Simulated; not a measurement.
# SiH4 (triplet): correlated methods under varied settings at distance Si1–H2 = 1.350 Å

What do other methods and options give for SiH4 (triplet) at this geometry, and how long do they take?

Computed with an electronic-structure code, Gaussian basis. Level: the settings change from run to run.

19 further runs of the same task are left out: 12 that didn't finish, 7 set aside as unsound or not needed.

**1. The geometry**

The geometry derives from a PBE0/def2-TZVP stationary point (not a proven minimum). One bond is set to the value named and the two fragments are kept rigid.

5 atoms, charge 0, spin multiplicity 3.

Atoms are counted from 1 here; the program's logs count them from 0.

Bond lengths: Si1–H2 1.350 Å, Si1–H3 1.529 Å, Si1–H4 1.529 Å, Si1–H5 1.529 Å. Angles: H2–Si1–H3 90.0°, H2–Si1–H4 90.0°, H2–Si1–H5 180.0°, H3–Si1–H4 180.0°, H3–Si1–H5 90.0°, H4–Si1–H5 90.0°.

**2. MRCISD+Q(relaxed)(2,3)/def2-SVP**

in.yaml

```yaml
crystal:
  periodic: [false, false, false]
  atoms:
    - {symbol: Si, position_ang: [-0.000042, 0.003993, 0.003965]}
    - {symbol: H, position_ang: [-0.010216, 0.961878, 0.955202]}
    - {symbol: H, position_ang: [-0.016539, -1.073639, 1.088952]}
    - {symbol: H, position_ang: [0.016455, 1.081624, -1.081022]}
    - {symbol: H, position_ang: [0.011483, -1.081115, -1.073611]}
basis:
  gaussian: {orbitals: def2-SVP}
magnetization: {spin_polarized: false, initial_magnetization: 2}
correlation: {method: fic_mrcisd_q_relaxed, electrons: valence, active_space: {window: {electrons: 2, orbitals: 3}}}
```

On the command line:

```sh
$ dft run in.yaml --threads 1 --pin off --events-out ev --progress --plain --max-ram 2393MiB
```

The log of the run, shortened:

```text
Functional definition: HF
  name "HF"
  cite "Fock, Z. Phys. 61, 126 (1930) doi:10.1007/BF01340294"
  parent pbe
[...]
374 factors; integrals over basis functions are off by at most 1.2e-3 eV
[...]
mean field -7917.04248732 eV, -290.9459450447 hartree, gradient 1.8e-6 eV, S^2 2.000000; 0 other end points of the search recorded, 0 dependent functions left out
reference -7917.04248732 eV, -290.9459450447 hartree; 10, 8 occupied and 28, 30 virtual orbitals, 374 factors
state -7917.04248732 eV, -290.9459450447 hartree
contracted CI cycle   1: correlation 0.00000000 eV, 0.0000000000 hartree, residual 1.52e1 eV
contracted CI cycle   2: correlation -3.94530410 eV, -0.1449872514 hartree, residual 2.11e0 eV
contracted CI cycle   3: correlation -4.03622102 eV, -0.1483283866 hartree, residual 5.14e-1 eV
contracted CI cycle   4: correlation -4.04211444 eV, -0.1485449659 hartree, residual 1.62e-1 eV
contracted CI cycle   5: correlation -4.04270467 eV, -0.1485666564 hartree, residual 5.38e-2 eV
contracted CI cycle   6: correlation -4.04276682 eV, -0.1485689402 hartree, residual 1.84e-2 eV
contracted CI cycle   7: correlation -4.04277343 eV, -0.1485691834 hartree, residual 4.87e-3 eV
contracted CI cycle   8: correlation -4.04277395 eV, -0.1485692024 hartree, residual 1.60e-3 eV
contracted CI cycle   9: correlation -4.04277402 eV, -0.1485692048 hartree, residual 6.42e-4 eV
state -7917.04248732 eV, -290.9459450447 hartree; corrected -7921.45033229 eV, -291.1079303596 hartree
WARN: 1 active orbitals are nearly empty or full. The corrections depend on them more than the energy does, and are more stable in an active space without them
Total energy: -7921.45033229 eV, -291.1079303596 hartree
```

Wall time 0.73 s (1 thread of Arm Neoverse V1, shared host).

From the report: 4 determinants; active occupations 1.00, 1.00, 0.00. The report marks this result as in doubt.

**3. CCSD(T) on ROHF/6-31++G****

in.yaml: that of step 2 with these lines changed.

```diff
@@ -9,4 +9,4 @@
 basis:
-  gaussian: {orbitals: def2-SVP}
+  gaussian: {orbitals: "6-31++G**", fitting: {mean_field: def2-universal-jkfit}}
 magnetization: {spin_polarized: false, initial_magnetization: 2}
-correlation: {method: fic_mrcisd_q_relaxed, electrons: valence, active_space: {window: {electrons: 2, orbitals: 3}}}
+correlation: {method: ccsd_t, electrons: outside_noble_gas, diis_vectors: 2}
```

The command is unchanged.

The log of the run, shortened:

```text
Functional definition: HF
  name "HF"
  cite "Fock, Z. Phys. 61, 126 (1930) doi:10.1007/BF01340294"
  parent pbe
[...]
200 factors; integrals over basis functions are off by at most 3.5e-1 eV
[...]
mean field -7919.13263342 eV, -291.0227564972 hartree, gradient 1.8e-6 eV, S^2 2.000000; 0 other end points of the search recorded, 0 dependent functions left out
[...]
5 core orbitals not correlated: weight in the atoms' cores, before any rotation towards them, 1.000 or more for the frozen orbitals, at most 0.000 for the correlated occupied ones
reference -7919.13263342 eV, -291.0227564972 hartree; 5, 3 occupied and 37, 39 virtual orbitals, 200 factors
second order -3.10199920 eV of doubles, -0.10102964 eV of singles
cycle   1  -3.74135905 eV  change   -5.4e-1 eV  update   5.7e-2
[...]
cycle  11  -3.96049908 eV  change    4.0e-6 eV  update   6.0e-6
perturbative correction -0.09456865 eV, -0.0034753337 hartree
Total energy: -7923.18770114 eV, -291.1717774876 hartree
```

Run time: 0.79 s. Hardware: 1 thread of Arm Neoverse V1, shared host.

From the report: correlation -4.0551 eV; T1 0.018; largest double amplitude 0.06.

**4. CASSCF(4,9)/6-31G**

in.yaml: that of step 3 with these lines changed.

```diff
@@ -9,4 +9,5 @@
 basis:
-  gaussian: {orbitals: "6-31++G**", fitting: {mean_field: def2-universal-jkfit}}
+  gaussian: {orbitals: 6-31G}
 magnetization: {spin_polarized: false, initial_magnetization: 2}
-correlation: {method: ccsd_t, electrons: outside_noble_gas, diis_vectors: 2}
+correlation: {active_space: {window: {electrons: 4, orbitals: 9}}}
+output: {forces: true}
```

The command is unchanged.

The log of the run, shortened:

```text
Functional definition: HF
  name "HF"
  cite "Fock, Z. Phys. 61, 126 (1930) doi:10.1007/BF01340294"
  parent pbe
[...]
268 factors; integrals over basis functions are off by at most 2.0e-4 eV
[...]
mean field -7917.91427400 eV, -290.9779826146 hartree, gradient 1.2e-6 eV, S^2 2.000000; 0 other end points of the search recorded, 0 dependent functions left out
reference -7917.91427400 eV, -290.9779826146 hartree; 10, 8 occupied and 11, 13 virtual orbitals, 268 factors
state -7918.72910085 eV, -291.0079269488 hartree
[...]
Total energy: -7918.72910085 eV, -291.0079269488 hartree
Atom 0 at    -0.000042     0.003993     0.003965 Å, force     0.027378    -2.577671    -2.559780 eV/Å
Atom 1 at    -0.010216     0.961878     0.955202 Å, force    -0.029209     2.750030     2.730942 eV/Å
Atom 2 at    -0.016539    -1.073639     1.088952 Å, force    -0.009795    -0.866295     0.604847 eV/Å
Atom 3 at     0.016455     1.081624    -1.081022 Å, force     0.012635     0.598918    -0.870368 eV/Å
Atom 4 at     0.011483    -1.081115    -1.073611 Å, force    -0.001009     0.095019     0.094359 eV/Å
Dipole moment:    -0.000090     0.008492     0.008433 e Å
```

Run time: 3.8 s. Hardware: 1 thread of Arm Neoverse V1, shared host.

From the report: 1,296 determinants; active occupations 1.96, 1.00, 1.00, 0.02, 0.01, 0.00, 0.00, 0.00, 0.00.

**5. BCCD(T) on UHF/6-31G**

in.yaml: that of step 4 with these lines changed.

```diff
@@ -10,4 +10,5 @@
   gaussian: {orbitals: 6-31G}
-magnetization: {spin_polarized: false, initial_magnetization: 2}
-correlation: {active_space: {window: {electrons: 4, orbitals: 9}}}
+magnetization: {spin_polarized: true, initial_magnetization: 2}
+correlation: {method: bccd_t, electrons: all, diis_vectors: 4}
+accuracy: high
 output: {forces: true}
```

Launched as before.

The log of the run, shortened:

```text
Functional definition: HF
  name "HF"
  cite "Fock, Z. Phys. 61, 126 (1930) doi:10.1007/BF01340294"
  parent pbe
[...]
471 factors; integrals over basis functions are off by at most 3.0e-9 eV
[...]
mean field -7918.10490535 eV, -290.9849881874 hartree, gradient 5.6e-8 eV, S^2 2.026057; 0 other end points of the search recorded, 0 dependent functions left out
reference -7918.10490535 eV, -290.9849881874 hartree; 10, 8 occupied and 11, 13 virtual orbitals, 471 factors
second order -1.64281045 eV of doubles, -0.00000000 eV of singles
cycle   1  -2.09676067 eV  change   -4.5e-1 eV  update   6.3e-2
[...]
cycle  24  -2.38861590 eV  change  -6.7e-10 eV  update  4.2e-10
perturbative correction -0.03667413 eV, -0.0013477495 hartree
[...]
Total energy: -7920.53019538 eV, -291.0741159520 hartree
Atom 0 at    -0.000042     0.003993     0.003965 Å, force     0.025043    -2.357840    -2.341475 eV/Å
Atom 1 at    -0.010216     0.961878     0.955202 Å, force    -0.033103     3.116669     3.095036 eV/Å
Atom 2 at    -0.016539    -1.073639     1.088952 Å, force    -0.008304    -0.809326     0.499756 eV/Å
Atom 3 at     0.016455     1.081624    -1.081022 Å, force     0.011651     0.494213    -0.812681 eV/Å
Atom 4 at     0.011483    -1.081115    -1.073611 Å, force     0.004713    -0.443715    -0.440636 eV/Å
Dipole moment:     0.000024    -0.002232    -0.002217 e Å
```

Run time: 2.3 s. Hardware: 1 thread of Arm Neoverse V1, shared host.

From the report: ⟨S²⟩ of the determinant 2.026 (pure triplet: 2.00); correlation -2.4253 eV; largest double amplitude 0.08.

**6. CCSD(T) on ROHF/def2-TZVP**

in.yaml: that of step 5 with these lines changed.

```diff
@@ -9,6 +9,6 @@
 basis:
-  gaussian: {orbitals: 6-31G}
-magnetization: {spin_polarized: true, initial_magnetization: 2}
-correlation: {method: bccd_t, electrons: all, diis_vectors: 4}
+  gaussian: {orbitals: def2-TZVP}
+magnetization: {spin_polarized: false, initial_magnetization: 2}
+correlation: {method: ccsd_t, electrons: outside_noble_gas}
 accuracy: high
-output: {forces: true}
+scf: {lower_state_search: light}
```

Same command.

The log of the run, shortened:

```text
Functional definition: HF
  name "HF"
  cite "Fock, Z. Phys. 61, 126 (1930) doi:10.1007/BF01340294"
  parent pbe
[...]
1126 factors; integrals over basis functions are off by at most 4.0e-9 eV
[...]
mean field -7919.80480689 eV, -291.0474584166 hartree, gradient 9.8e-8 eV, S^2 2.000000; 0 other end points of the search recorded, 0 dependent functions left out
5 core orbitals not correlated: weight in the atoms' cores, before any rotation towards them, 1.000 or more for the frozen orbitals, at most 0.000 for the correlated occupied ones
reference -7919.80480689 eV, -291.0474584166 hartree; 5, 3 occupied and 51, 53 virtual orbitals, 1126 factors
second order -3.89606771 eV of doubles, -0.11513897 eV of singles
cycle   1  -4.62112759 eV  change   -6.1e-1 eV  update   5.9e-2
[...]
cycle  22  -4.83758851 eV  change  -5.0e-10 eV  update  3.4e-10
perturbative correction -0.16595047 eV, -0.0060985671 hartree
Total energy: -7924.80834587 eV, -291.2313350826 hartree
```

Run time: 3.4 s. Hardware: 1 thread of Arm Neoverse V1, shared host; peak memory 0.31 GiB.

From the report: correlation -5.0035 eV; T1 0.019; largest double amplitude 0.06.

**7. CCSDT(Q)/def2-mTZVP**

in.yaml: that of step 6 with these lines changed.

```diff
@@ -9,6 +9,5 @@
 basis:
-  gaussian: {orbitals: def2-TZVP}
-magnetization: {spin_polarized: false, initial_magnetization: 2}
-correlation: {method: ccsd_t, electrons: outside_noble_gas}
-accuracy: high
-scf: {lower_state_search: light}
+  gaussian: {orbitals: def2-mTZVP}
+magnetization: {spin_polarized: true, initial_magnetization: 2}
+hamiltonian: {xc: {name: B3LYP}, pseudopotentials: {relativity: scalar}}
+correlation: {method: ccsdt_q, electrons: outside_noble_gas}
```

Launched as before.

The log of the run, shortened:

```text
Functional definition: B3LYP
  name "B3LYP"
  cite "Stephens, Devlin, Chabalowski & Frisch, J. Phys. Chem. 98, 11623 (1994) doi:10.1021/j100096a001"
  cite "Becke, Phys. Rev. A 38, 3098 (1988) doi:10.1103/PhysRevA.38.3098"
  cite "Lee, Yang & Parr, Phys. Rev. B 37, 785 (1988) doi:10.1103/PhysRevB.37.785"
  cite "Vosko, Wilk & Nusair, Can. J. Phys. 58, 1200 (1980) doi:10.1139/p80-159"
[...]
589 factors; integrals over basis functions are off by at most 2.0e-7 eV
[...]
mean field -7952.93049842 eV, -292.2648051270 hartree, gradient 5.8e-6 eV, S^2 2.004619; 0 other end points of the search recorded, 0 dependent functions left out
5 core orbitals not correlated: weight in the atoms' cores, before any rotation towards them, 1.000 or more for the frozen orbitals, at most 0.000 for the correlated occupied ones
reference -7934.12951439 eV, -291.5738817078 hartree; 5, 3 occupied and 24, 26 virtual orbitals, 589 factors
second order -2.52172423 eV of doubles, -0.13412139 eV of singles
cycle   1  -3.11286114 eV  change   -4.6e-1 eV  update   6.4e-2
[...]
cycle  14  -3.45435364 eV  change    3.3e-7 eV  update   2.1e-7
perturbative correction -0.00107943 eV, -0.0000396683 hartree
Total energy: -7937.58494747 eV, -291.7008665311 hartree
Relativity: scalar
```

It took 6 s on 1 thread of Arm Neoverse V1, shared host.

From the report: ⟨S²⟩ of the determinant 2.005 (pure triplet: 2.00); correlation -3.4554 eV; T1 0.009; largest double amplitude 0.06. The orbitals are Kohn-Sham ones, so correlation energy and T1 don't compare with those on Hartree-Fock orbitals.

**8. All runs side by side**

Where basis and cores are those of an earlier FCI/6-31G run (-7920.4505 eV), and the state is the same kind, the miss against it is given. † marks a result that the program doubts.

```csv
level,correlated,functions,energy (eV),from FCI (meV),time
"MRCISD+Q(relaxed)(2,3)/def2-SVP †",valence,38,-7921.4503,,0.73 s
CCSD(T) on ROHF/6-31++G**,outside noble gas,47,-7923.1877,,0.79 s
"CASSCF(4,9)/6-31G",,21,-7918.7291,1721.4,3.8 s
BCCD(T) on UHF/6-31G,all,21,-7920.5302,,2.3 s
CCSD(T) on ROHF/def2-TZVP,outside noble gas,61,-7924.8083,,3.4 s
"CCSDT(Q)/def2-mTZVP (on B3LYP orbitals, relativity set)",outside noble gas,34,-7937.5849,,6 s
```

**9. Results**

| quantity | value |
| --- | --- |
| runs | 6 |
| quickest | MRCISD+Q(relaxed)(2,3)/def2-SVP †, 0.73 s |
| slowest | CCSDT(Q)/def2-mTZVP (on B3LYP orbitals, relativity set), 6 s |

In words: Total energies in different bases, with other cores or another treatment of relativity can't be set against each other. CCSDT(Q)/def2-mTZVP (on B3LYP orbitals, relativity set) took 8 times as long as MRCISD+Q(relaxed)(2,3)/def2-SVP †; the jobs differ in more than the method. Hartree-Fock, CASSCF and CASCI lack dynamic correlation by design.
